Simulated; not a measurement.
Bulk crystal (BaMg2Sb2) after relaxation:

```xyz
5
Lattice="4.8121 0.0000 0.0000 -2.4060 4.1674 0.0000 0.0000 0.0000 8.1918" Properties=species:S:1:pos:R:3 pbc="T T T"
Ba    0.0000    0.0000    0.0000
Mg    0.0000    2.7782    5.1095
Mg    2.4060    1.3891    3.0822
Sb    0.0000    2.7782    2.1893
Sb    2.4060    1.3891    6.0025
```

Miller indices refer to the conventional cell of P-3m1 (No. 164), a = 4.812 Å, b = 4.812 Å, c = 8.192 Å, α = 90.00°, β = 90.00°, γ = 120.00°. The bulk's gap is 0.90 eV.

Consider the (011) slab of 8 planes, 9.0 Å thick with 15 Å of vacuum as cut; outer planes Mg (top) and Mg (bottom), all atoms relaxed.

Computed with DFT PBE, scalar-relativistic, plane waves, PAW. Settings: cutoff 420 eV, Γ-centred mesh 6×3×1 on the computed 12-atom cell, Gaussian smearing of 0.05 eV; no spin polarisation. A dipole correction removes the field between periodic images along c.

The slab isn't stoichiometric (BaMg3Sb2), so its surface energy depends on the chemical potentials; it is given with the excess atoms taken from the element's standard state, a limit at which the compound may itself be unstable, so the figure can be too low. The slab's middle planes relax by over 3 % too, so it holds no bulk-like region.

(1) Predict the surface energy with the excess atoms taken from the elements.

(2) Give the gap of the slab on the mesh.

(3) The top two planes lie 1.557 Å apart in the bulk. How does relaxation change this?

Spin-orbit coupling is left out, which matters for the bands of heavy elements. An odd mesh misses points on the zone edge, so a gap read on it can be too wide. Gaps are read on the k points sampled, so a band crossing between them can be missed.

Answers

(1) 0.77 J/m².

(2) 0.82 eV.

(3) The spacing becomes 2.319 Å (+48.9 %).

Timing: 7 of the runs behind this took 3.5 s to 12 min of wall time each (median 27 s), on 1 to 4 threads of AMD EPYC 7R43 (Zen 3) or Intel Xeon Platinum 8259CL (Skylake/Cascade Lake), where recorded. Among them: PBE cell relaxation (5 atoms), 32 s on 4 threads; PBE single point (2 runs, 5 to 12 atoms), 27 to 51 s each on one thread; PBE relaxation (12 atoms), 12 min on one thread. This isn't a like-for-like benchmark. Some hosts were shared, so the times are rough. The program was a development build.
